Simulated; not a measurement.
Bulk modulus of some transition metals

Method: PBE+SOC (plane waves, PAW). References are measured values corrected to a static lattice or taken at low temperature (these still hold zero-point motion).

Values in GPa.

```tsv
solid	reference	PBE+SOC	error (%)
fcc Pt	289	244	-15.6
hcp Os	425	392	-7.8
hcp Re	369	359	-2.7
bcc W	312 (300–328)	?	?
fcc Ir	365	340	-6.8
hcp Hf	110	107	-2.7
bcc Ta	198	193	-2.5
```

### Question
Estimate the withheld PBE+SOC value.

### Answer
The errors of the other rows run from -15.6 % to -2.5 %, with a median of -4.8 %; carried to the reference 312 it gives 297 GPa. The run gives 301 GPa (-3.5 %); the row was picked among those where that median comes within half of the row's own error. Over these 7 solids the mean error is -6.0 %, the mean absolute error 6.0 % (median 3.5 %), and the worst case fcc Pt at -15.6 %; the value is too low in 7 of 7 cases.

All these references are brought to a static lattice.

Brackets give the range of our sources, which can hold other temperatures.

Differences are worked out from the printed values.

Each level is taken at its own relaxed cell. The program's density-functional and Hartree–Fock values are scalar-relativistic unless marked +SOC, with PAW data made under PBE.

Not in this set, of the transition metals with a reference value in our tables and a result at some level: 15 for no value at PBE+SOC (not run, a failed fit, an unstable or unbound cell, or a value held back for tests); 3 for sources at odds (antiferromagnetic bcc Cr, hcp Sc, hcp Zr); 1 for a reference at room or unstated temperature (double-hcp La). These can be a level's worst cases. Values held back for tests aren't counted. Layered and molecular crystals are counted apart. The metals Ce to Yb are counted apart.

References as tabulated in doi:10.1021/acs.jctc.3c00612; Levämäki et al. (2014), arXiv:1402.3671.
